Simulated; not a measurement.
**SiH₂O (singlet): RPA-PBE over a scan of the distance Si1–O2, cc-pVTZ**

Aim: run SiH₂O (singlet) with these functionals over a scan of the distance Si1–O2, and hold them against the top wave-function level at the same points.

Method: cc-pVTZ, all electrons in the functionals, frozen cores in the correlation of double hybrids and RPA; program: unnamed code, Gaussian basis.

Plan: RPA-PBE, at 1.508 Å; 1.657 Å; 1.854 Å; 2.341 Å; 3.050 Å; 4.498 Å.

4 further runs of the same task are left out: 4 for a known fault of the program.

**1. The system**

The geometry derives from a PBE0/def2-TZVP stationary point (not a proven minimum). One bond is set to the value named and the two fragments are kept rigid.

4 atoms, charge 0, spin multiplicity 1.

Atoms are counted from 1 here; the program's logs count them from 0.

Bond lengths: Si1–O2 1.657 Å, Si1–H3 1.532 Å, O2–H4 0.961 Å. Angles: O2–Si1–H3 94.4°, Si1–O2–H4 114.2°.

No dispersion term is added.

The geometry shown and the zero of energy belong to the point 1.657 Å. The yardstick, UCCSD(T), and other wave-function levels (R restricted, U unrestricted, valence and pair active spaces) come from earlier runs.

**2. RPA-PBE, 1.508 Å**

Contents of in.yaml:

```yaml
crystal:
  periodic: [false, false, false]
  atoms:
    - {symbol: Si, position_ang: [0.000000, -0.109237, 0.551822]}
    - {symbol: O, position_ang: [0.000000, 0.146113, -0.934402]}
    - {symbol: H, position_ang: [0.000000, 1.375904, 0.926331]}
    - {symbol: H, position_ang: [0.000000, -0.651406, -1.470336]}
basis:
  gaussian: {orbitals: cc-pVTZ}
magnetization: {spin_polarized: true, initial_magnetization: 0}
hamiltonian: {xc: {name: PBE}}
correlation: {method: rpa, electrons: outside_noble_gas}
```

Launch:

```
> dft run in.yaml --threads 1 --pin off --events-out ev --progress --plain --max-ram 8192MiB --backend cpu
```

Log:

```text
Functional definition: PBE
  name "PBE"
  cite "Perdew, Burke & Ernzerhof, Phys. Rev. Lett. 77, 3865 (1996) doi:10.1103/PhysRevLett.77.3865"
  parent pbe
  parameter kappa = 0.804
  parameter beta = 0.06672455060314922
  exchange = pbe_x(kappa = kappa, mu = beta*pi^2/3)
  correlation = pbe_c(beta = beta)
541 factors; integrals over basis functions are off by at most 1.1e-3 eV
mean field evaluation 1: about -9944.7128 eV, gradient 4.4e1 eV
mean field evaluation 2: about -9944.7065 eV, gradient 4.4e1 eV
mean field evaluation 4: about -9950.2438 eV, gradient 1.1e1 eV
mean field evaluation 8: about -9951.0186 eV, gradient 2.8e-1 eV
mean field evaluation 16: about -9951.0190 eV, gradient 7.9e-6 eV
mean field evaluation 32: about -9923.4213 eV, gradient 2.7e1 eV
mean field -9951.01898494 eV, -365.6932026537 hartree, gradient 7.9e-6 eV, S^2 0.000000; 3 other end points of the search recorded, 0 dependent functions left out
6 core orbitals not correlated: weight in the atoms' cores, before any rotation towards them, 1.000 or more for the frozen orbitals, at most 0.000 for the correlated occupied ones
reference -9930.92649691 eV, -364.9548173378 hartree; 6, 6 occupied and 80, 80 virtual orbitals, 541 factors
Total energy: -9946.53235458 eV, -365.5283220291 hartree
```

Run time: 4.4 s. Hardware: 1 thread of AMD EPYC 7R13, shared host.

From the report: ⟨S²⟩ of the determinant 0.000 (pure singlet: 0.00).

**3. RPA-PBE, 1.657 Å**

Contents of in.yaml:

```yaml
crystal:
  periodic: [false, false, false]
  atoms:
    - {symbol: Si, position_ang: [0.000000, -0.118572, 0.606157]}
    - {symbol: O, position_ang: [0.000000, 0.162082, -1.027349]}
    - {symbol: H, position_ang: [0.000000, 1.366569, 0.980666]}
    - {symbol: H, position_ang: [0.000000, -0.635437, -1.563283]}
basis:
  gaussian: {orbitals: cc-pVTZ}
magnetization: {spin_polarized: true, initial_magnetization: 0}
hamiltonian: {xc: {name: PBE}}
correlation: {method: rpa, electrons: outside_noble_gas}
```

Same command.

Log, shortened:

```text
Functional definition: PBE
  name "PBE"
  cite "Perdew, Burke & Ernzerhof, Phys. Rev. Lett. 77, 3865 (1996) doi:10.1103/PhysRevLett.77.3865"
  parent pbe
[...]
542 factors; integrals over basis functions are off by at most 1.2e-3 eV
[...]
mean field -9951.58980020 eV, -365.7141797273 hartree, gradient 2.4e-6 eV, S^2 0.000000; 3 other end points of the search recorded, 0 dependent functions left out
6 core orbitals not correlated: weight in the atoms' cores, before any rotation towards them, 1.000 or more for the frozen orbitals, at most 0.000 for the correlated occupied ones
reference -9931.26282954 eV, -364.9671773339 hartree; 6, 6 occupied and 80, 80 virtual orbitals, 542 factors
Total energy: -9947.07851503 eV, -365.5483930554 hartree
```

It took 4.5 s on 1 thread of AMD EPYC 7R13, shared host.

From the report: ⟨S²⟩ of the determinant 0.000 (pure singlet: 0.00).

**4. RPA-PBE, 1.854 Å**

Contents of in.yaml:

```yaml
crystal:
  periodic: [false, false, false]
  atoms:
    - {symbol: Si, position_ang: [0.000000, -0.130851, 0.677624]}
    - {symbol: O, position_ang: [0.000000, 0.183087, -1.149604]}
    - {symbol: H, position_ang: [0.000000, 1.354290, 1.052133]}
    - {symbol: H, position_ang: [0.000000, -0.614432, -1.685538]}
basis:
  gaussian: {orbitals: cc-pVTZ}
magnetization: {spin_polarized: true, initial_magnetization: 0}
hamiltonian: {xc: {name: PBE}}
correlation: {method: rpa, electrons: outside_noble_gas}
```

Launched as before.

Log, shortened:

```text
Functional definition: PBE
  name "PBE"
  cite "Perdew, Burke & Ernzerhof, Phys. Rev. Lett. 77, 3865 (1996) doi:10.1103/PhysRevLett.77.3865"
  parent pbe
[...]
543 factors; integrals over basis functions are off by at most 9.9e-4 eV
[...]
mean field -9951.31602979 eV, -365.7041188505 hartree, gradient 5.4e-6 eV, S^2 0.000000; 3 other end points of the search recorded, 0 dependent functions left out
6 core orbitals not correlated: weight in the atoms' cores, before any rotation towards them, 1.000 or more for the frozen orbitals, at most 0.000 for the correlated occupied ones
reference -9930.65556789 eV, -364.9448608797 hartree; 6, 6 occupied and 80, 80 virtual orbitals, 543 factors
Total energy: -9946.75519939 eV, -365.5365114246 hartree
```

Wall time 4.5 s (1 thread of AMD EPYC 7R13, shared host).

From the report: ⟨S²⟩ of the determinant 0.000 (pure singlet: 0.00).

From 1.657 Å: +0.323 eV.

**5. RPA-PBE, 2.341 Å**

Contents of in.yaml:

```yaml
crystal:
  periodic: [false, false, false]
  atoms:
    - {symbol: Si, position_ang: [0.000000, -0.161273, 0.854692]}
    - {symbol: O, position_ang: [0.000000, 0.235128, -1.452503]}
    - {symbol: H, position_ang: [0.000000, 1.323868, 1.229201]}
    - {symbol: H, position_ang: [0.000000, -0.562391, -1.988437]}
basis:
  gaussian: {orbitals: cc-pVTZ}
magnetization: {spin_polarized: true, initial_magnetization: 0}
hamiltonian: {xc: {name: PBE}}
correlation: {method: rpa, electrons: outside_noble_gas}
```

Same command.

Log, shortened:

```text
Functional definition: PBE
  name "PBE"
  cite "Perdew, Burke & Ernzerhof, Phys. Rev. Lett. 77, 3865 (1996) doi:10.1103/PhysRevLett.77.3865"
  parent pbe
[...]
543 factors; integrals over basis functions are off by at most 1.0e-3 eV
[...]
mean field -9949.49487584 eV, -365.6371926771 hartree, gradient 2.2e-6 eV, S^2 0.000000; 4 other end points of the search recorded, 0 dependent functions left out
6 core orbitals not correlated: weight in the atoms' cores, before any rotation towards them, 1.000 or more for the frozen orbitals, at most 0.000 for the correlated occupied ones
reference -9928.01233892 eV, -364.8477240069 hartree; 6, 6 occupied and 80, 80 virtual orbitals, 543 factors
Total energy: -9944.85895087 eV, -365.4668255769 hartree
```

It took 8 s on 1 thread of AMD EPYC 7R13, shared host.

From the report: ⟨S²⟩ of the determinant 0.000 (pure singlet: 0.00).

From 1.657 Å: +2.220 eV.

**6. RPA-PBE, 3.050 Å**

Contents of in.yaml:

```yaml
crystal:
  periodic: [false, false, false]
  atoms:
    - {symbol: Si, position_ang: [0.000000, -0.205563, 1.112476]}
    - {symbol: O, position_ang: [0.000000, 0.310893, -1.893480]}
    - {symbol: H, position_ang: [0.000000, 1.279578, 1.486985]}
    - {symbol: H, position_ang: [0.000000, -0.486626, -2.429414]}
basis:
  gaussian: {orbitals: cc-pVTZ}
magnetization: {spin_polarized: true, initial_magnetization: 0}
hamiltonian: {xc: {name: PBE}}
correlation: {method: rpa, electrons: outside_noble_gas}
```

Same command.

Log, shortened:

```text
Functional definition: PBE
  name "PBE"
  cite "Perdew, Burke & Ernzerhof, Phys. Rev. Lett. 77, 3865 (1996) doi:10.1103/PhysRevLett.77.3865"
  parent pbe
[...]
540 factors; integrals over basis functions are off by at most 8.4e-4 eV
[...]
mean field -9947.51802693 eV, -365.5645448197 hartree, gradient 6.4e-6 eV, S^2 0.275580; 16 other end points of the search recorded, 0 dependent functions left out
6 core orbitals not correlated: weight in the atoms' cores, before any rotation towards them, 1.000 or more for the frozen orbitals, at most 0.000 for the correlated occupied ones
reference -9925.17519101 eV, -364.7434607443 hartree; 6, 6 occupied and 80, 80 virtual orbitals, 540 factors
Total energy: -9943.08905418 eV, -365.4017830732 hartree
```

Run time: 25 s. Hardware: 1 thread of AMD EPYC 7R13, shared host.

From the report: ⟨S²⟩ of the determinant 0.276 (pure singlet: 0.00).

From 1.657 Å: +3.989 eV.

**7. RPA-PBE, 4.498 Å**

Contents of in.yaml:

```yaml
crystal:
  periodic: [false, false, false]
  atoms:
    - {symbol: Si, position_ang: [0.000000, -0.296018, 1.638953]}
    - {symbol: O, position_ang: [0.000000, 0.465628, -2.794093]}
    - {symbol: H, position_ang: [0.000000, 1.189123, 2.013462]}
    - {symbol: H, position_ang: [0.000000, -0.331891, -3.330027]}
basis:
  gaussian: {orbitals: cc-pVTZ}
magnetization: {spin_polarized: true, initial_magnetization: 0}
hamiltonian: {xc: {name: PBE}}
correlation: {method: rpa, electrons: outside_noble_gas}
```

Launched as before.

Log, shortened:

```text
Functional definition: PBE
  name "PBE"
  cite "Perdew, Burke & Ernzerhof, Phys. Rev. Lett. 77, 3865 (1996) doi:10.1103/PhysRevLett.77.3865"
  parent pbe
[...]
542 factors; integrals over basis functions are off by at most 7.3e-4 eV
[...]
mean field -9946.46462646 eV, -365.5258330667 hartree, gradient 9.0e-10 eV, S^2 0.809800; 20 other end points of the search recorded, 0 dependent functions left out
6 core orbitals not correlated: weight in the atoms' cores, before any rotation towards them, 1.000 or more for the frozen orbitals, at most 0.000 for the correlated occupied ones
reference -9926.23593042 eV, -364.7824421984 hartree; 6, 6 occupied and 80, 80 virtual orbitals, 542 factors
Total energy: -9942.45935746 eV, -365.3786421456 hartree
```

It took 64 s on 1 thread of AMD EPYC 7R13, shared host.

From the report: ⟨S²⟩ of the determinant 0.810 (pure singlet: 0.00). The determinant is far from a pure spin state, so its energy mixes those of several spin states (harmless only where they are near-degenerate, as at dissociation).

From 1.657 Å: +4.619 eV.

**8. Against the wave-function levels**

No level is safe as a reference over these points; UCCSD(T) serves as a yardstick only. It comes from earlier runs at the same points. Energies in eV, counted from 1.657 Å; blanks weren't run or aren't comparable.

```csv
level,1.508 Å,1.657 Å,1.854 Å,2.341 Å,3.050 Å,4.498 Å
UCCSD(T),0.510,0.000,0.380,2.457,4.512,5.140
RPA-PBE,0.546,0.000,0.323,2.220,3.989,4.619
```

Largest miss and mean time a point (UCCSD(T) took 3.4 min a point; shared hosts):

```csv
level,largest miss (eV),where,time a point
RPA-PBE,-0.523,3.050 Å,18 s
```

**9. Results**

| quantity | value |
| --- | --- |
| span of the UCCSD(T) curve | 5.140 eV |
| largest miss, RPA-PBE | -0.523 eV (3.050 Å) |

RPA-PBE strays by up to 0.523 eV, at 3.050 Å. RPA-PBE clearly breaks the spin symmetry at some points (⟨S²⟩ up to 0.81 above the pure value), so energy there is bought with a mixed spin. Functionals and the yardstick converge differently with the basis, so part of each miss in cc-pVTZ is the basis. The yardstick itself may be off where one determinant is a poor start.
